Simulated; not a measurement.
With LDA in a plane-wave PAW code, CsCl in the CsCl type structure (Pm-3m) relaxes to a = 3.969 Å. Cs has 8 nearest neighbours from 3.44 Å (cubic); Cl has 8 nearest neighbours from 3.44 Å (cubic). Its formation energy from the elements is -2.03 eV/atom, with no fitted shifts.

The Kohn–Sham gap is 4.99 eV (direct). The valence maximum lies at Γ and the conduction minimum at Γ.

The bulk modulus is 24.8 GPa.

Measured, for comparison: B₀ (GPa) 18.2 [room temperature; as given in arXiv:1605.08080] against 24.8; ΔH_f (eV/atom) -2.29 [room temperature; 298 K; as given in McBride, Gordon, Reno, NASA TM-4513 (1993)] against -2.03. The calculation is for a static lattice.

The LDA relaxation kept the symmetry of its start. The references are the lowest solids computed at this level, not always the standard phases (solids in place of the gases). Scalar-relativistic: spin–orbit coupling is off unless named, which matters more the heavier the elements.

Potentials: the later of the program's two PAW sets.
